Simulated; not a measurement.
# The carbon atom (triplet): density functionals in 6-31++G**, part 2 of 2

Gaussian basis; 6-31++G**, all electrons in the functionals, frozen cores in the correlation of double hybrids and RPA. Earlier steps stand in the parts before.

### 15 wB97M-V (unrestricted)

Input file in.yaml:

```yaml
crystal:
  periodic: [false, false, false]
  atoms:
    - {symbol: C, position_ang: [0.000000, 0.000000, 0.000000]}
basis:
  gaussian: {orbitals: "6-31++G**"}
magnetization: {spin_polarized: true, initial_magnetization: 2}
hamiltonian: {xc: {name: wB97M-V}}
output: {orbitals: {seedname: orbitals}}
```

Launch:

```bash
dft run in.yaml --threads 1 --pin off --events-out ev --progress --plain --max-ram 2393MiB
```

Output:

```text
Functional definition: wB97M-V
  name "wB97M-V"
  cite "Mardirossian & Head-Gordon, J. Chem. Phys. 144, 214110 (2016) doi:10.1063/1.4952647"
  cite "Becke, J. Chem. Phys. 107, 8554 (1997) doi:10.1063/1.475007"
  cite "Vydrov & Van Voorhis, J. Chem. Phys. 133, 244103 (2010) doi:10.1063/1.3521275"
  # Of w^i u^j: cxij and so on, Table III.
  parameter omega = 0.3/bohr
  parameter cx = 0.15
  parameter cx01 = 1.007
  parameter cx10 = 0.259
  parameter css00 = 0.443
  parameter css04 = -1.437
  parameter css10 = -4.535
  parameter css20 = -3.390
  parameter css43 = 4.278
  parameter cos00 = 1.000
  parameter cos10 = 1.358
  parameter cos20 = 2.924
  parameter cos21 = -8.812
  parameter cos60 = -1.390
  parameter cos61 = 9.142
  parameter b = 6.0
  parameter c = 0.01
  gx(w, u) = 1 - cx + cx01*u + cx10*w
  gss(w, u) = css00 + css04*u^4 + css10*w + css20*w^2 + css43*w^4*u^3
  gos(w, u) = cos00 + cos10*w + (cos20 + cos21*u)*w^2 + (cos60 + cos61*u)*w^6
  exchange = spin_sum(e_x_unif_sr(omega)*gx(b97_w, b97_u_x)) + cx*exact_x_sr(omega) + exact_x_lr(omega)
  correlation = spin_sum(e_c_pw_mod_same_spin*gss(b97_w, b97_u_same))
      + integral(e_c_pw_mod_opposite_spin*gos(b97_w_opposite, b97_u_opposite)) + vv10(b, c)
162 factors; their error is unknown
36 factors; integrals over basis functions are off by at most 7.3e-5 eV
mean field evaluation 1: about -1029.5527 eV, gradient 3.5e0 eV
mean field evaluation 2: about -1029.6185 eV, gradient 6.5e-1 eV
mean field evaluation 4: about -1029.6239 eV, gradient 2.8e-2 eV
mean field evaluation 8: about -1029.6162 eV, gradient 5.8e-4 eV
mean field -1029.61623629 eV, -37.8376987846 hartree, gradient 8.5e-5 eV, S^2 2.001682; 0 other end points of the search recorded, 0 dependent functions left out
reference -1029.61627468 eV, -37.8377001956 hartree; 4, 2 occupied and 15, 17 virtual orbitals, 162 factors
Total energy: -1029.61627468 eV, -37.8377001956 hartree
```

Run time: 0.51 s. Hardware: 1 thread of Arm Neoverse V1, shared host.

From the report: ⟨S²⟩ of the determinant 2.002 (pure triplet: 2.00).

### 16 HSE06 (unrestricted)

in.yaml, as its differences from that of step 15:

```diff
@@ -7,3 +7,2 @@
 magnetization: {spin_polarized: true, initial_magnetization: 2}
-hamiltonian: {xc: {name: wB97M-V}}
-output: {orbitals: {seedname: orbitals}}
+hamiltonian: {xc: {name: HSE06}}
```

The command is unchanged.

Output:

```text
Functional definition: HSE06
  name "HSE06"
  cite "Heyd, Scuseria & Ernzerhof, J. Chem. Phys. 118, 8207 (2003) doi:10.1063/1.1564060"
  cite "Krukau, Vydrov, Izmaylov & Scuseria, J. Chem. Phys. 125, 224106 (2006) doi:10.1063/1.2404663"
  cite "Heyd & Scuseria, J. Chem. Phys. 120, 7274 (2004) doi:10.1063/1.1668634"
  cite "Ernzerhof & Perdew, J. Chem. Phys. 109, 3313 (1998) doi:10.1063/1.476928"
  cite "Perdew, Burke & Ernzerhof, Phys. Rev. Lett. 77, 3865 (1996) doi:10.1103/PhysRevLett.77.3865"
  parent pbe
  parameter a = 0.25
  parameter omega = 0.11/bohr
  # The whole range is PBE's own exchange, as in plane waves. The composition of these papers is wPBEh.
  exchange = pbe_x - a*pbe_x_sr(omega) + a*exact_x_sr(omega)
  correlation = pbe_c
162 factors; their error is unknown
15 factors; integrals over basis functions are off by at most 1.1e-4 eV
mean field evaluation 1: about -1028.3292 eV, gradient 5.1e0 eV
mean field evaluation 2: about -1028.4455 eV, gradient 2.0e0 eV
mean field evaluation 4: about -1028.4715 eV, gradient 4.2e-3 eV
mean field evaluation 8: about -1028.4654 eV, gradient 5.3e-4 eV
mean field -1028.46541299 eV, -37.7954068087 hartree, gradient 3.1e-5 eV, S^2 2.002462; 0 other end points of the search recorded, 0 dependent functions left out
reference -1028.46545674 eV, -37.7954084163 hartree; 4, 2 occupied and 15, 17 virtual orbitals, 162 factors
Total energy: -1028.46545674 eV, -37.7954084163 hartree
```

Wall time 0.24 s (1 thread of Arm Neoverse V1, shared host).

From the report: ⟨S²⟩ of the determinant 2.002 (pure triplet: 2.00).

### 17 B2PLYP (unrestricted)

in.yaml, as its differences from that of step 16:

```diff
@@ -7,2 +7,3 @@
 magnetization: {spin_polarized: true, initial_magnetization: 2}
-hamiltonian: {xc: {name: HSE06}}
+hamiltonian: {xc: {name: B2PLYP}}
+correlation: {electrons: outside_noble_gas}
```

Launched as before.

Output:

```text
Functional definition: B2PLYP
  name "B2PLYP"
  cite "Grimme, J. Chem. Phys. 124, 034108 (2006) doi:10.1063/1.2148954"
  cite "Becke, Phys. Rev. A 38, 3098 (1988) doi:10.1103/PhysRevA.38.3098"
  cite "Lee, Yang & Parr, Phys. Rev. B 37, 785 (1988) doi:10.1103/PhysRevB.37.785"
  parameter a = 0.53
  parameter c = 0.27
  exchange = (1 - a)*b88_x + a*exact_x
  correlation = (1 - c)*lyp_c + c*(mp2_os + mp2_ss)
89 factors; integrals over basis functions are off by at most 1.7e-4 eV
mean field evaluation 1: about -1028.3892 eV, gradient 4.4e0 eV
mean field evaluation 2: about -1028.3908 eV, gradient 4.4e0 eV
mean field evaluation 4: about -1028.5010 eV, gradient 1.7e-1 eV
mean field evaluation 8: about -1028.5010 eV, gradient 3.0e-4 eV
mean field -1028.50100458 eV, -37.7967147754 hartree, gradient 1.6e-6 eV, S^2 2.003983; 0 other end points of the search recorded, 0 dependent functions left out
1 core orbitals not correlated: weight in the atoms' cores, before any rotation towards them, 1.000 or more for the frozen orbitals, at most 0.000 for the correlated occupied ones
reference -1028.50111413 eV, -37.7967188012 hartree; 3, 1 occupied and 15, 17 virtual orbitals, 89 factors
second order -1.77926527 eV of doubles, -0.00000000 eV of singles
Total energy: -1028.98151575 eV, -37.8143732353 hartree
```

Wall time 0.18 s (1 thread of Arm Neoverse V1, shared host).

From the report: ⟨S²⟩ of the determinant 2.004 (pure triplet: 2.00).

### 18 PBE-QIDH (unrestricted)

in.yaml, as its differences from that of step 17:

```diff
@@ -7,3 +7,3 @@
 magnetization: {spin_polarized: true, initial_magnetization: 2}
-hamiltonian: {xc: {name: B2PLYP}}
+hamiltonian: {xc: {name: PBE-QIDH}}
 correlation: {electrons: outside_noble_gas}
```

The command is unchanged.

Output:

```text
Functional definition: PBE-QIDH
  name "PBE-QIDH"
  cite "Brémond, Sancho-García, Pérez-Jiménez & Adamo, J. Chem. Phys. 141, 031101 (2014) doi:10.1063/1.4890314"
  cite "Perdew, Burke & Ernzerhof, Phys. Rev. Lett. 77, 3865 (1996) doi:10.1103/PhysRevLett.77.3865"
  parameter a = 3^(-1/3)
  parameter c = 1/3
  exchange = (1 - a)*pbe_x + a*exact_x
  correlation = (1 - c)*pbe_c + c*(mp2_os + mp2_ss)
89 factors; integrals over basis functions are off by at most 1.7e-4 eV
mean field evaluation 1: about -1027.5406 eV, gradient 4.7e0 eV
mean field evaluation 2: about -1027.5420 eV, gradient 4.7e0 eV
mean field evaluation 4: about -1027.6986 eV, gradient 8.1e-2 eV
mean field evaluation 8: about -1027.6982 eV, gradient 4.4e-4 eV
mean field -1027.69824431 eV, -37.7672138795 hartree, gradient 4.0e-6 eV, S^2 2.004024; 0 other end points of the search recorded, 0 dependent functions left out
1 core orbitals not correlated: weight in the atoms' cores, before any rotation towards them, 1.000 or more for the frozen orbitals, at most 0.000 for the correlated occupied ones
reference -1027.69825902 eV, -37.7672144199 hartree; 3, 1 occupied and 15, 17 virtual orbitals, 89 factors
second order -1.64161704 eV of doubles, -0.00000000 eV of singles
Total energy: -1028.24546470 eV, -37.7873238578 hartree
```

It took 0.18 s on 1 thread of Arm Neoverse V1, shared host.

From the report: ⟨S²⟩ of the determinant 2.004 (pure triplet: 2.00).

### 19 RPA-PBE

Input file in.yaml:

```yaml
crystal:
  periodic: [false, false, false]
  atoms:
    - {symbol: C, position_ang: [0.000000, 0.000000, 0.000000]}
basis:
  gaussian: {orbitals: "6-31++G**"}
magnetization: {spin_polarized: true, initial_magnetization: 2}
hamiltonian: {xc: {name: PBE}}
correlation: {method: rpa, electrons: outside_noble_gas}
```

Same command.

Output:

```text
Functional definition: PBE
  name "PBE"
  cite "Perdew, Burke & Ernzerhof, Phys. Rev. Lett. 77, 3865 (1996) doi:10.1103/PhysRevLett.77.3865"
  parent pbe
  parameter kappa = 0.804
  parameter beta = 0.06672455060314922
  exchange = pbe_x(kappa = kappa, mu = beta*pi^2/3)
  correlation = pbe_c(beta = beta)
89 factors; integrals over basis functions are off by at most 1.7e-4 eV
mean field evaluation 1: about -1027.9821 eV, gradient 6.7e0 eV
mean field evaluation 2: about -1027.9818 eV, gradient 6.7e0 eV
mean field evaluation 4: about -1028.2774 eV, gradient 3.1e-1 eV
mean field evaluation 8: about -1028.2779 eV, gradient 1.3e-5 eV
mean field evaluation 16: about -1028.2779 eV, gradient 3.6e-5 eV
mean field evaluation 32: about -1028.2779 eV, gradient 3.6e-5 eV
mean field -1028.27787735 eV, -37.7885150010 hartree, gradient 4.5e-6 eV, S^2 2.002001; 5 other end points of the search recorded, 0 dependent functions left out
1 core orbitals not correlated: weight in the atoms' cores, before any rotation towards them, 1.000 or more for the frozen orbitals, at most 0.000 for the correlated occupied ones
reference -1025.32088459 eV, -37.6798475210 hartree; 3, 1 occupied and 15, 17 virtual orbitals, 89 factors
Total energy: -1029.01746233 eV, -37.8156942475 hartree
```

Run time: 0.39 s. Hardware: 1 thread of Arm Neoverse V1, shared host.

From the report: ⟨S²⟩ of the determinant 2.002 (pure triplet: 2.00).

### 20 Side by side

| functional | energy (eV) | ⟨S²⟩ | time |
| --- | --- | --- | --- |
| SPW92 | -1019.2738 | 2.002 | 0.15 s |
| PBE | -1028.2779 | 2.002 | 0.27 s |
| BLYP | -1029.6319 | 2.002 | 0.27 s |
| revPBE | -1029.6293 | 2.002 | 0.27 s |
| r2SCAN | -1029.2342 | 2.004 | 0.99 s |
| B97M-V | -1029.9670 | 2.004 | 0.9 s |
| PBE0 | -1028.5297 | 2.002 | 0.15 s |
| B3LYP | -1029.9873 | 2.003 | 0.18 s |
| r2SCANh | -1029.2492 | 2.004 | 0.51 s |
| r2SCAN0 | -1029.2730 | 2.004 | 0.51 s |
| BHLYP | -1029.6666 | 2.004 | 0.18 s |
| CAM-B3LYP | -1029.3725 | 2.003 | 0.21 s |
| wB97X-V | -1029.6425 | 2.002 | 0.54 s |
| wB97M-V | -1029.6163 | 2.002 | 0.51 s |
| HSE06 | -1028.4655 | 2.002 | 0.24 s |
| B2PLYP | -1028.9815 | 2.004 | 0.18 s |
| PBE-QIDH | -1028.2455 | 2.004 | 0.18 s |
| RPA-PBE | -1029.0175 | 2.002 | 0.39 s |

Orbital levels of the runs that wrote orbitals: PBE HOMO -6.06, LUMO -5.58 eV; PBE0 HOMO -7.61, LUMO -4.03 eV; wB97M-V HOMO -9.76, LUMO -1.71 eV.

### 21 Outcome

This closing draws on all 2 parts.

```
                quantity                        value
spread of total energies                      10.7 eV
       quickest, slowest  SPW92 0.15 s, r2SCAN 0.99 s
```

In words: Total energies of different functionals can't be ranked; only differences within one functional count. These atomic energies are the zero for atomisation energies at the same level.
